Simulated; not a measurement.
## Data sheet: V$_{3}$Si (DFT)

V₃Si:
```cif
data_Si2V6
_chemical_formula_sum 'Si2 V6'
_space_group_name_H-M_alt 'P 1'
_space_group_IT_number 1
_cell_length_a 4.70134
_cell_length_b 4.70134
_cell_length_c 4.70134
_cell_angle_alpha 90.000
_cell_angle_beta 90.000
_cell_angle_gamma 90.000
loop_
_space_group_symop_operation_xyz
  'x, y, z'
loop_
_atom_site_label
_atom_site_type_symbol
_atom_site_fract_x
_atom_site_fract_y
_atom_site_fract_z
_atom_site_occupancy
Si1 Si 0.00000 0.00000 0.00000 1
Si2 Si 0.50000 0.50000 0.50000 1
V1 V 0.25000 0.00000 0.50000 1
V2 V 0.50000 0.75000 0.00000 1
V3 V 0.75000 0.00000 0.50000 1
V4 V 0.50000 0.25000 0.00000 1
V5 V 0.00000 0.50000 0.75000 1
V6 V 0.00000 0.50000 0.25000 1
```
The run is spin-polarised; directions of the spins, atom by atom: 0 0 0 0 0 0 0 0.

Space group Pm-3n (No. 223), A15 (Cr3Si type); conventional cell a = b = c = 4.7013 Å, α = β = γ = 90.00°.

Method: PBE (plane waves, PAW). The cell and atoms are relaxed at this level. Other levels are named where they apply.

**Cell and energy**

```yaml
volume_per_atom: 12.99 Å³
density: 5.78 g/cm³
Formation energy from the elements (no fitted shifts): -0.46 eV/atom
```

**Electronic structure**

```yaml
electronic_character: metallic (no gap)
Density of states at the Fermi level: 1.7 states/eV per atom (mean over ±0.08 eV)
```

**Magnetism**

```yaml
magnetic_order: ferromagnetic
net_moment: 0.14 μB per atom
```

**Mechanics**

```yaml
Bulk modulus (Birch–Murnaghan fit): 191 GPa
Pressure derivative B′: 3.9
Elastic constants (relaxed ions, GPa): C11 = 302, C12 = 138, C44 = 77.6
mechanical_stability: stable (all eigenvalues of C positive)
hill_bulk_and_shear_moduli: 193 and 79.2 GPa
Young's modulus: 209 GPa
Poisson's ratio: 0.32
debye_temperature_from_the_elastic_constants: 525 K
```

**Charges**

```yaml
bader_charges: Si -1.33, V +0.44 e
```

Measured values beside these (the calculation is for a static lattice, so differences also hold thermal and zero-point effects unless the basis says static lattice):

```tsv
quantity	measured	PBE	basis and source
a (Å)	4.724	4.701	temperature not stated; as given in arXiv:2309.11055
B₀ (GPa)	171	191	room temperature; 300 K; as given in Z. W. Lu, Barry M. Klein, Physical Review Letters (1997), arXiv:cond-mat/9704251
K_Hill (GPa)	171	193	room temperature; 300 K; as given in Z. W. Lu, Barry M. Klein, Physical Review Letters (1997), arXiv:cond-mat/9704251
C44 (GPa)	80.9	77.6	room temperature; 300 K; as given in Z. W. Lu, Barry M. Klein, Physical Review Letters (1997), arXiv:cond-mat/9704251
ΔH_f (eV/atom)	-0.48	-0.46	room temperature; 298 K; as given in Amanda Wang, Ryan Kingsbury, Matthew McDermott et al., Scientific Reports (2021), doi:10.1038/s41598-021-94550-5
```

The cell was relaxed with PBE under the symmetry of its start. Spin order of the final state: ferromagnetic, the only order run, not a proven ground state. As this level gives no gap, shear constants depend on the k-mesh and smearing (Fermi–Dirac, 0.1 eV here). The references are the lowest solids computed at this level, not always the standard phases.

Potentials: the later of the program's two PAW sets.
